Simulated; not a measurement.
Rock-salt BaO was calculated with r²SCAN (plane waves, PAW).

Settings: plane-wave cutoff 600 eV, 8×8×8 k mesh, scalar-relativistic PAW data made under PBE.

Computed at the level's own relaxed cell.

```xyz
2
Lattice="0.0000 2.7720 2.7720 2.7720 0.0000 2.7720 2.7720 2.7720 0.0000" Properties=species:S:1:pos:R:3 pbc="T T T"
Ba     0.0000     0.0000     0.0000
O      2.7720     2.7720     2.7720
```

Task: Give the elastic tensor (Voigt notation, GPa, ions relaxed, in the Cartesian axes of the cell as printed).

Result: 
```
  131.2    48.0    48.0     0.0     0.0     0.0
   48.0   131.2    48.0     0.0     0.0     0.0
   48.0    48.0   131.2     0.0     0.0     0.0
    0.0     0.0     0.0    34.5     0.0     0.0
    0.0     0.0     0.0     0.0    34.5     0.0
    0.0     0.0     0.0     0.0     0.0    34.5
```

Measured, for comparison: elastic constant C11 126 GPa, elastic constant C12 50.0 GPa, elastic constant C44 33.7 GPa (temperature not stated, no zero-point or thermal correction; as tabulated in Oses et al. (2018), arXiv:1811.08464). Computed (rounded) less measured: elastic constant C11 +4 %, elastic constant C12 -4 %, elastic constant C44 +2 %. A static lattice is as a rule a little smaller and stiffer than an uncorrected measurement, which narrows the difference in the elastic constant C11, elastic constant C44 and would widen misses of the other sign.

Static lattice: no zero-point or thermal effects.
